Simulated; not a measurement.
# CHOSi (quartet): inputs that go wrong

3 inputs are run for CHOSi (quartet) as typed; the log has to tell whether the result can be used and what must change.

Method: the settings change from run to run; program: unnamed code, Gaussian basis.

25 further runs of the same task are left out: 13 that didn't finish, 12 set aside as unsound or not needed.

### Step 1. The system

The geometry is a PBE0/def2-TZVP stationary point (not a proven minimum).

4 atoms, charge 0, spin multiplicity 4.

Atoms are counted from 1 here; the program's logs count them from 0.

Bond lengths: O1–C2 1.195 Å, C2–Si3 1.957 Å, C2–H4 1.107 Å. Angles: O1–C2–Si3 126.3°, O1–C2–H4 123.6°, Si3–C2–H4 110.1°.

### Step 2. Input 1

Contents of in.yaml:

```yaml
crystal:
  periodic: [false, false, false]
  atoms:
    - {symbol: O, position_ang: [0.000000, -0.313583, 1.598105]}
    - {symbol: C, position_ang: [0.000000, 0.436706, 0.668068]}
    - {symbol: Si, position_ang: [0.000000, -0.063363, -1.223700]}
    - {symbol: H, position_ang: [0.000000, 1.539364, 0.769440]}
basis:
  gaussian: {orbitals: STO-3G}
magnetization: {spin_polarized: false, initial_magnetization: 4}
correlation: {method: fic_nevpt4_sd, electrons: valence, active_space: {window: {electrons: 13, orbitals: 8}}}
```

On the command line:

```bash
$ dft run in.yaml --threads 1 --pin off --events-out ev --progress --plain --max-ram 2393MiB
```

Standard output:

```text
Error: a molecule whose nuclei and cores have a total charge of 29 cannot have a net charge of 0 together with 4 unpaired electrons
```

Run time: 0.03 s. Hardware: 1 thread of Arm Neoverse V1, shared host.

Diagnosis: The run was refused. The number of unpaired electrons doesn't fit the electron count. Cure: make charge and initial_magnetization agree.

### Step 3. Input 2

Contents of in.yaml:

```yaml
crystal:
  periodic: [false, false, false]
  atoms:
    - {symbol: O, position_ang: [0.000000, -0.313583, 1.598105]}
    - {symbol: C, position_ang: [0.000000, 0.436706, 0.668068]}
    - {symbol: Si, position_ang: [0.000000, -0.063363, -1.223700]}
    - {symbol: H, position_ang: [0.000000, 1.539364, 0.769440]}
basis:
  gaussian: {orbitals: cc-pVDZ, point_charges: [{charge: -0.50, position_ang: [2.840, -0.813, -0.948]}]}
magnetization: {spin_polarized: false, initial_magnetization: 3}
correlation: {active_space: {ras: {orbitals: [6, 3, 35], electrons: 12, max_holes: 2, max_particles: 2}, fixed_orbitals: true}}
accuracy: high
scf: {lower_state_search: off}
```

Launched as before.

Standard output:

```text
Functional definition: HF
  name "HF"
  cite "Fock, Z. Phys. 61, 126 (1930) doi:10.1007/BF01340294"
  parent pbe
  exchange = exact_x
  correlation = 0
these checks for a lower state are left out or cut short: stability, starts, cluster_reference, orbital_swaps, neighbouring_geometries, increment
1087 factors; integrals over basis functions are off by at most 3.4e-9 eV
mean field evaluation 1: about -10939.4506 eV, gradient 2.7e1 eV
mean field evaluation 2: about -10939.5290 eV, gradient 2.8e1 eV
mean field evaluation 4: about -10941.8561 eV, gradient 2.7e0 eV
mean field evaluation 8: about -10941.9404 eV, gradient 5.2e-1 eV
mean field evaluation 16: about -10942.2414 eV, gradient 4.3e-1 eV
mean field -10942.24424346 eV, -402.1200590278 hartree, gradient 2.7e-8 eV, S^2 3.750000; 0 other end points of the search recorded, 0 dependent functions left out
reference -10942.24424346 eV, -402.1200590278 hartree; 16, 13 occupied and 35, 38 virtual orbitals, 1087 factors
Error: 12 electrons in 44 orbitals form no window around the highest filled level of the reference
```

Run time: 0.75 s. Hardware: 1 thread of Arm Neoverse V1, shared host.

**Diagnosis.** The run stopped with an error. The electron count of the restricted space is wrong. To mend it, count the correlated electrons again.

### Step 4. Input 3

Contents of in.yaml:

```yaml
crystal:
  periodic: [false, false, false]
  atoms:
    - {symbol: O, position_ang: [0.000000, -0.592578, 3.019939]}
    - {symbol: C, position_ang: [0.000000, 0.825243, 1.262448]}
    - {symbol: Si, position_ang: [0.000000, -0.119737, -2.312426]}
    - {symbol: H, position_ang: [0.000000, 2.908936, 1.454011]}
basis:
  gaussian: {orbitals: "6-31G*"}
magnetization: {spin_polarized: true, initial_magnetization: 3}
correlation: {method: bccd_t, electrons: outside_noble_gas}
accuracy: high
output: {forces: true}
```

Same command.

Standard output:

```text
Functional definition: HF
  name "HF"
  cite "Fock, Z. Phys. 61, 126 (1930) doi:10.1007/BF01340294"
  parent pbe
  exchange = exact_x
  correlation = 0
888 factors; integrals over basis functions are off by at most 3.8e-8 eV
mean field evaluation 1: about -10905.4943 eV, gradient 4.7e1 eV
mean field evaluation 2: about -10905.5255 eV, gradient 4.7e1 eV
mean field evaluation 4: about -10906.2099 eV, gradient 4.0e1 eV
mean field evaluation 8: about -10906.2100 eV, gradient 4.0e1 eV
mean field evaluation 16: about -10931.6698 eV, gradient 6.8e0 eV
mean field evaluation 32: about -10932.0135 eV, gradient 3.3e-3 eV
mean field evaluation 64: about -10932.0628 eV, gradient 6.4e-2 eV
mean field evaluation 96: about -10932.0821 eV, gradient 8.2e-7 eV
mean field evaluation 128: about -10932.0821 eV, gradient 4.3e-5 eV
mean field evaluation 160: about -10933.1943 eV, gradient 1.4e0 eV
mean field evaluation 192: about -10917.9607 eV, gradient 3.2e1 eV
mean field evaluation 224: about -10933.1746 eV, gradient 2.9e-8 eV
mean field evaluation 256: about -10933.5325 eV, gradient 8.3e-2 eV
mean field evaluation 288: about -10933.3255 eV, gradient 8.3e-7 eV
mean field evaluation 320: about -10933.3501 eV, gradient 5.2e-1 eV
mean field evaluation 352: about -10933.4595 eV, gradient 9.8e-1 eV
mean field evaluation 384: about -10933.5181 eV, gradient 6.0e-2 eV
mean field evaluation 416: about -10933.5128 eV, gradient 8.2e-2 eV
mean field evaluation 448: about -10933.3136 eV, gradient 4.4e0 eV
mean field evaluation 480: about -10933.4943 eV, gradient 1.2e-3 eV
mean field evaluation 512: about -10933.3180 eV, gradient 1.7e-1 eV
mean field evaluation 544: about -10932.2792 eV, gradient 2.4e0 eV
mean field evaluation 576: about -10931.7889 eV, gradient 7.6e-1 eV
mean field evaluation 608: about -10928.6286 eV, gradient 1.9e1 eV
mean field evaluation 640: about -10929.9734 eV, gradient 9.1e0 eV
mean field evaluation 672: about -10933.4793 eV, gradient 4.4e-2 eV
mean field evaluation 704: about -10933.2928 eV, gradient 1.1e0 eV
mean field evaluation 736: about -10932.8912 eV, gradient 5.1e0 eV
mean field evaluation 768: about -10933.2376 eV, gradient 2.7e-1 eV
mean field evaluation 800: about -10933.2911 eV, gradient 9.9e-1 eV
mean field evaluation 832: about -10933.2030 eV, gradient 3.0e-1 eV
mean field evaluation 864: about -10933.4959 eV, gradient 3.4e-3 eV
mean field evaluation 896: about -10932.9090 eV, gradient 1.8e-3 eV
mean field evaluation 928: about -10933.1746 eV, gradient 8.0e-3 eV
mean field evaluation 960: about -10932.5100 eV, gradient 1.0e0 eV
mean field evaluation 992: about -10932.5087 eV, gradient 1.6e-2 eV
mean field evaluation 1024: about -10932.5174 eV, gradient 5.5e-1 eV
mean field evaluation 1056: about -10932.3066 eV, gradient 2.2e-1 eV
mean field evaluation 1088: about -10932.4721 eV, gradient 1.0e-1 eV
mean field evaluation 1120: about -10932.4731 eV, gradient 1.1e0 eV
mean field evaluation 1152: about -10932.3881 eV, gradient 4.7e-1 eV
mean field evaluation 1184: about -10932.1392 eV, gradient 3.1e0 eV
mean field evaluation 1216: about -10932.7231 eV, gradient 1.0e-1 eV
mean field evaluation 1248: about -10932.5133 eV, gradient 2.6e-1 eV
mean field evaluation 1280: about -10932.5149 eV, gradient 7.6e-2 eV
mean field evaluation 1312: about -10932.3943 eV, gradient 7.2e-1 eV
mean field evaluation 1344: about -10932.4326 eV, gradient 1.3e-1 eV
mean field evaluation 1376: about -10932.4330 eV, gradient 1.1e-1 eV
mean field evaluation 1408: about -10931.8978 eV, gradient 6.1e-1 eV
mean field evaluation 1440: about -10931.9382 eV, gradient 1.0e0 eV
mean field evaluation 1472: about -10932.5074 eV, gradient 5.2e-3 eV
mean field evaluation 1504: about -10931.9302 eV, gradient 4.6e-1 eV
mean field evaluation 1536: about -10932.0222 eV, gradient 9.9e-2 eV
mean field evaluation 1568: about -10932.0083 eV, gradient 1.1e-1 eV
mean field evaluation 1600: about -10931.9095 eV, gradient 4.0e-1 eV
mean field evaluation 1632: about -10928.6836 eV, gradient 1.4e1 eV
mean field evaluation 1664: about -10928.4748 eV, gradient 1.2e1 eV
mean field evaluation 1696: about -10933.0141 eV, gradient 5.6e0 eV
mean field evaluation 1728: about -10929.3322 eV, gradient 1.3e1 eV
mean field evaluation 1760: about -10929.3181 eV, gradient 1.5e1 eV
mean field evaluation 1792: about -10929.2715 eV, gradient 1.9e1 eV
mean field evaluation 1824: about -10928.9119 eV, gradient 1.3e1 eV
mean field evaluation 1856: about -10933.5194 eV, gradient 1.1e-5 eV
mean field evaluation 1888: about -10932.4762 eV, gradient 2.6e-4 eV
mean field -10933.53287892 eV, -401.7999222854 hartree, gradient 7.5e-8 eV, S^2 5.602074; 41 other end points of the search recorded, 0 dependent functions left out
determinant -10933.53287892 eV, -401.7999222854 hartree, with singles and doubles -10940.54422514 eV, -402.0575845068 hartree
determinant -10933.51942847 eV, -401.7994279906 hartree, with singles and doubles -10940.70893376 eV, -402.0636374370 hartree
determinant -10933.49589763 eV, -401.7985632481 hartree, with singles and doubles -10940.44473638 eV, -402.0539283623 hartree
determinant -10933.49430085 eV, -401.7985045676 hartree, with singles and doubles -10940.54564150 eV, -402.0576365571 hartree
determinant -10933.48057697 eV, -401.7980002243 hartree, with singles and doubles -10940.53274324 eV, -402.0571625547 hartree
determinant -10933.32580349 eV, -401.7923124038 hartree, with singles and doubles -10940.38215521 eV, -402.0516285466 hartree
determinant -10933.32552192 eV, -401.7923020564 hartree, with singles and doubles -10940.38235455 eV, -402.0516358720 hartree
determinant -10933.30592726 eV, -401.7915819658 hartree, with singles and doubles -10940.33777836 eV, -402.0499977276 hartree
determinant -10933.17457240 eV, -401.7867547637 hartree, with singles and doubles -10939.83548607 eV, -402.0315388263 hartree
determinant -10932.90895697 eV, -401.7769935767 hartree, with singles and doubles -10940.07543457 eV, -402.0403567709 hartree
determinant -10932.72324827 eV, -401.7701689079 hartree, with singles and doubles -10939.84003223 eV, -402.0317058945 hartree
determinant -10932.55193949 eV, -401.7638734264 hartree, with singles and doubles -10939.93995851 eV, -402.0353781178 hartree
determinant -10932.54963075 eV, -401.7637885816 hartree, with singles and doubles -10939.93807452 eV, -402.0353088824 hartree
determinant -10932.53743730 eV, -401.7633404806 hartree, with singles and doubles -10939.91833669 eV, -402.0345835305 hartree
determinant -10932.52125818 eV, -401.7627459089 hartree, with singles and doubles -10939.79359989 eV, -402.0299995377 hartree
determinant -10932.50738031 eV, -401.7622359069 hartree, with singles and doubles -10939.74160551 eV, -402.0280887793 hartree
determinant -10932.49608310 eV, -401.7618207418 hartree, with singles and doubles -10939.88828895 eV, -402.0334792962 hartree
determinant -10932.47619857 eV, -401.7610899991 hartree, with singles and doubles -10939.86063057 eV, -402.0324628695 hartree
determinant -10932.08213384 eV, -401.7466083871 hartree, with singles and doubles -10939.40026633 eV, -402.0155447957 hartree
determinant -10932.02262600 eV, -401.7444215145 hartree, with singles and doubles -10938.97791507 eV, -402.0000236734 hartree
determinant -10932.01496156 eV, -401.7441398515 hartree, with singles and doubles -10938.97009427 eV, -401.9997362642 hartree
determinant -10932.01345540 eV, -401.7440845011 hartree, with singles and doubles -10939.36682792 eV, -402.0143159568 hartree
determinant -10931.79191707 eV, -401.7359431176 hartree, with singles and doubles -10939.18780454 eV, -402.0077369691 hartree
Error: SIGTERM received: run cancelled behind 1900 evaluations of the mean field
```

Wall time 79 s (1 thread of Arm Neoverse V1, shared host).

**Diagnosis.** The run was cut at its time limit. The coordinates are scaled by the bohr-ångström factor. The shortest distance is 2.09 Å, against 1.11 Å in the geometry of step 1. Fix: restore the coordinates in ångström.

### Step 5. Summary

```csv
input,level,ended,cause,time
1,"NEVPT4(SD)(13,8)/STO-3G",refused,the number of unpaired electrons doesn't fit the electron count,0.03 s
2,CISD/cc-pVDZ,stopped by an error,the electron count of the restricted space is wrong,0.75 s
3,BCCD(T) on UHF/6-31G*,cut at its time limit,the coordinates are scaled by the bohr-ångström factor,79 s
```

1 refused, 1 stopped by an error, 1 cut at its time limit.
